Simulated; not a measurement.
**LiS+ (triplet): one geometry, many settings at distance S1–Li2 = 2.449 Å**

What do other methods and options give for LiS+ (triplet) at this geometry, and how long do they take?

Program: an electronic-structure code, Gaussian basis. Level of theory: the settings change from run to run. These are calculated values, not measurements.

63 further runs of the same task are left out: 43 for a known fault of the program, 18 that didn't finish, 2 set aside as unsound or not needed. Runs told in other sessions of the task aren't counted.

## Step 1: What is computed

The geometry derives from a PBE0/def2-TZVP stationary point (not a proven minimum). One bond is set to the value named and the two fragments are kept rigid.

2 atoms, charge 1, spin multiplicity 3.

Atoms are counted from 1 here; the program's logs count them from 0.

Bond lengths: S1–Li2 2.449 Å.

## Step 2: CASSCF(4,8)/6-31G

File in.yaml:

```yaml
crystal:
  periodic: [false, false, false]
  atoms:
    - {symbol: S, position_ang: [0.000000, 0.000000, 0.000000]}
    - {symbol: Li, position_ang: [0.000000, 0.000000, 2.448900]}
basis:
  gaussian: {orbitals: 6-31G}
total_charge: 1
magnetization: {spin_polarized: false, initial_magnetization: 2}
hamiltonian: {pseudopotentials: {relativity: none}}
correlation: {active_space: {window: {electrons: 4, orbitals: 8}}}
```

Command:

```sh
$ dft run in.yaml --threads 1 --pin off --events-out ev --progress --plain --max-ram 2393MiB
```

The program printed:

```text
Functional definition: HF
  name "HF"
  cite "Fock, Z. Phys. 61, 126 (1930) doi:10.1007/BF01340294"
  parent pbe
  exchange = exact_x
  correlation = 0
266 factors; integrals over basis functions are off by at most 6.8e-5 eV
mean field evaluation 1: about -11012.8137 eV, gradient 8.8e0 eV
mean field evaluation 2: about -11012.8436 eV, gradient 8.6e0 eV
mean field evaluation 4: about -11013.1569 eV, gradient 5.0e-1 eV
mean field evaluation 8: about -11013.1601 eV, gradient 7.5e-2 eV
mean field evaluation 16: about -11012.4838 eV, gradient 7.5e-2 eV
mean field evaluation 32: about -11012.8110 eV, gradient 1.5e0 eV
mean field evaluation 64: about -11012.4811 eV, gradient 2.3e-1 eV
mean field -11013.16021239 eV, -404.7261728173 hartree, gradient 5.1e-6 eV, S^2 2.000000; 9 other end points of the search recorded, 0 dependent functions left out
reference -11013.16021239 eV, -404.7261728173 hartree; 10, 8 occupied and 12, 14 virtual orbitals, 266 factors
state -11013.52688188 eV, -404.7396476723 hartree
Total energy: -11013.52688188 eV, -404.7396476723 hartree
```

It took 1.8 s on 1 thread of Arm Neoverse V1, shared host.

From the report: 784 determinants; active occupations 1.98, 1.00, 1.00, 0.01, 0.00, 0.00, 0.00, 0.00.

## Step 3: MP2 on ROHF/cc-pVDZ

File in.yaml:

```yaml
crystal:
  periodic: [false, false, false]
  atoms:
    - {symbol: S, position_ang: [0.000000, 0.000000, 0.000000]}
    - {symbol: Li, position_ang: [0.000000, 0.000000, 2.448900]}
basis:
  gaussian: {orbitals: cc-pVDZ}
total_charge: 1
magnetization: {spin_polarized: false, initial_magnetization: 2}
correlation: {method: mp2, electrons: outside_noble_gas}
```

The command is unchanged.

The program printed, shortened:

```text
Functional definition: HF
  name "HF"
  cite "Fock, Z. Phys. 61, 126 (1930) doi:10.1007/BF01340294"
  parent pbe
[...]
322 factors; integrals over basis functions are off by at most 3.3e-4 eV
[...]
mean field -11013.95945709 eV, -404.7555445183 hartree, gradient 2.5e-6 eV, S^2 2.000000; 9 other end points of the search recorded, 0 dependent functions left out
[...]
6 core orbitals not correlated: weight in the atoms' cores, before any rotation towards them, 1.000 or more for the frozen orbitals, at most 0.000 for the correlated occupied ones
reference -11013.95945709 eV, -404.7555445183 hartree; 4, 2 occupied and 22, 24 virtual orbitals, 322 factors
second order -2.38929811 eV of doubles, -0.08409344 eV of singles
Total energy: -11016.43284865 eV, -404.8464399816 hartree
```

It took 0.45 s on 1 thread of Arm Neoverse V1, shared host.

## Step 4: HF (UHF)/cc-pVDZ

Changes to in.yaml since step 3:

```diff
@@ -8,3 +8,4 @@
 total_charge: 1
-magnetization: {spin_polarized: false, initial_magnetization: 2}
-correlation: {method: mp2, electrons: outside_noble_gas}
+magnetization: {spin_polarized: true, initial_magnetization: 2}
+hamiltonian: {xc: hf}
+output: {forces: true, orbitals: {seedname: orbitals}}
```

Same command.

The program printed, shortened:

```text
Functional definition: HF
  name "HF"
  cite "Fock, Z. Phys. 61, 126 (1930) doi:10.1007/BF01340294"
  parent pbe
[...]
322 factors; integrals over basis functions are off by at most 3.3e-4 eV
[...]
mean field -11014.08695110 eV, -404.7602298365 hartree, gradient 1.7e-5 eV, S^2 2.009899; 3 other end points of the search recorded, 0 dependent functions left out
[...]
reference -11014.08695110 eV, -404.7602298365 hartree; 10, 8 occupied and 22, 24 virtual orbitals, 322 factors
Total energy: -11014.08695110 eV, -404.7602298365 hartree
Atom 0 at     0.000000     0.000000     0.000000 Å, force    -0.000000    -0.000000    -0.329315 eV/Å
Atom 1 at     0.000000     0.000000     2.448900 Å, force     0.000000    -0.000000     0.329315 eV/Å
Dipole moment:     0.000000     0.000000     1.695762 e Å
```

Run time: 0.33 s. Hardware: 1 thread of Arm Neoverse V1, shared host.

From the report: ⟨S²⟩ of the determinant 2.010 (pure triplet: 2.00).

## Step 5: CISD/cc-pVDZ

File in.yaml:

```yaml
crystal:
  periodic: [false, false, false]
  atoms:
    - {symbol: S, position_ang: [0.000000, 0.000000, 0.000000]}
    - {symbol: Li, position_ang: [0.000000, 0.000000, 2.448900]}
basis:
  gaussian: {orbitals: cc-pVDZ}
total_charge: 1
magnetization: {spin_polarized: false, initial_magnetization: 2}
correlation: {active_space: {ras: {orbitals: [2, 2, 22], electrons: 6, max_holes: 2, max_particles: 2}, fixed_orbitals: true}}
accuracy: high
```

The command is unchanged.

The program printed:

```text
Functional definition: HF
  name "HF"
  cite "Fock, Z. Phys. 61, 126 (1930) doi:10.1007/BF01340294"
  parent pbe
  exchange = exact_x
  correlation = 0
604 factors; integrals over basis functions are off by at most 3.6e-9 eV
mean field evaluation 1: about -11013.6208 eV, gradient 9.4e0 eV
mean field evaluation 2: about -11013.6308 eV, gradient 9.4e0 eV
mean field evaluation 4: about -11013.9585 eV, gradient 5.3e-1 eV
mean field evaluation 8: about -11013.9595 eV, gradient 4.6e-4 eV
mean field evaluation 16: about -11013.2185 eV, gradient 8.6e-2 eV
mean field evaluation 32: about -11013.5693 eV, gradient 2.1e0 eV
mean field -11013.95947025 eV, -404.7555450019 hartree, gradient 2.0e-8 eV, S^2 2.000000; 7 other end points of the search recorded, 0 dependent functions left out
reference -11013.95947025 eV, -404.7555450019 hartree; 10, 8 occupied and 22, 24 virtual orbitals, 604 factors
state -11016.86285935 eV, -404.8622425833 hartree
Total energy: -11016.86285935 eV, -404.8622425833 hartree
```

It took 0.93 s on 1 thread of Arm Neoverse V1, shared host.

From the report: 5,020 determinants.

## Step 6: MRCISD+Q(relaxed)(4,5)/def2-mTZVP

File in.yaml:

```yaml
crystal:
  periodic: [false, false, false]
  atoms:
    - {symbol: S, position_ang: [0.000000, 0.000000, 0.000000]}
    - {symbol: Li, position_ang: [0.000000, 0.000000, 2.448900]}
basis:
  gaussian: {orbitals: def2-mTZVP}
total_charge: 1
magnetization: {spin_polarized: false, initial_magnetization: 2}
correlation: {method: fic_mrcisd_q_relaxed, electrons: valence, active_space: {window: {electrons: 4, orbitals: 5}, states: [{multiplicity: 3, weights: [1, 1, 1, 0.5]}]}}
```

Launched as before.

The program printed, shortened:

```text
Functional definition: HF
  name "HF"
  cite "Fock, Z. Phys. 61, 126 (1930) doi:10.1007/BF01340294"
  parent pbe
[...]
427 factors; integrals over basis functions are off by at most 1.6e-7 eV
[...]
mean field -11013.97669838 eV, -404.7561781240 hartree, gradient 1.9e-6 eV, S^2 2.000000; 9 other end points of the search recorded, 0 dependent functions left out
reference -11013.97669838 eV, -404.7561781240 hartree; 10, 8 occupied and 20, 22 virtual orbitals, 427 factors
state -11014.11268183 eV, -404.7611754235 hartree
state -11013.18021911 eV, -404.7269080507 hartree
state -11013.18021911 eV, -404.7269080507 hartree
state -11006.94495043 eV, -404.4977661531 hartree
contracted CI cycle   1: correlation 0.00000000 eV, 0.0000000000 hartree, residual 1.89e1 eV
contracted CI cycle   2: correlation -3.09458509 eV, -0.1137239046 hartree, residual 2.28e0 eV
[...]
contracted CI cycle   4: correlation -3.38143027 eV, -0.1242652705 hartree, residual 4.25e-1 eV
contracted CI cycle   5: correlation -3.38302533 eV, -0.1243238878 hartree, residual 2.74e-1 eV
contracted CI cycle   6: correlation -3.38408985 eV, -0.1243630080 hartree, residual 7.25e-2 eV
contracted CI cycle   7: correlation -3.38420331 eV, -0.1243671778 hartree, residual 2.99e-2 eV
contracted CI cycle   8: correlation -3.38422513 eV, -0.1243679797 hartree, residual 1.43e-2 eV
contracted CI cycle   9: correlation -3.38422918 eV, -0.1243681285 hartree, residual 5.01e-3 eV
contracted CI cycle  10: correlation -3.38422936 eV, -0.1243681351 hartree, residual 2.55e-3 eV
contracted CI cycle  11: correlation -3.38422955 eV, -0.1243681421 hartree, residual 5.15e-3 eV
contracted CI cycle  12: correlation -3.38422944 eV, -0.1243681379 hartree, residual 4.78e-4 eV
state -11006.94495043 eV, -404.4977661531 hartree; corrected -11010.57875980 eV, -404.6313061842 hartree
Total energy: -11016.03831682 eV, -404.8319412044 hartree
```

Wall time 2.2 s (1 thread of Arm Neoverse V1, shared host).

From the report: 24 determinants; active occupations (of the averaged states) 1.29, 1.29, 1.28, 0.14, 0.00.

## Step 7: All runs side by side

Where basis and cores are those of an earlier FCI/cc-pVDZ run (-11016.9900 eV), and the records show the same count of frozen orbitals and kind of state, the miss against it is given; a blank cell means that this couldn't be shown.

```tsv
level	correlated	functions	energy (eV)	from FCI (meV)	time
CASSCF(4,8)/6-31G		22	-11013.5269		1.8 s
MP2 on ROHF/cc-pVDZ	outside noble gas	32	-11016.4328	557.1	0.45 s
HF (UHF)/cc-pVDZ		32	-11014.0870	2903.0	0.33 s
CISD/cc-pVDZ	outside noble gas	32	-11016.8629	127.1	0.93 s
MRCISD+Q(relaxed)(4,5)/def2-mTZVP (mean of several states)	valence	30	-11016.0383		2.2 s
```

## Step 8: What came out

| quantity | value |
| --- | --- |
| runs | 5 |
| quickest | HF (UHF)/cc-pVDZ, 0.33 s |
| slowest | MRCISD+Q(relaxed)(4,5)/def2-mTZVP (mean of several states), 2.2 s |

Total energies in different bases, with other cores or another treatment of relativity can't be set against each other. MRCISD+Q(relaxed)(4,5)/def2-mTZVP (mean of several states) took 7 times as long as HF (UHF)/cc-pVDZ; the jobs differ in more than the method. Among the correlated runs with a miss given, it spans +127 to +557 meV. Hartree-Fock, CASSCF and CASCI lack dynamic correlation by design.
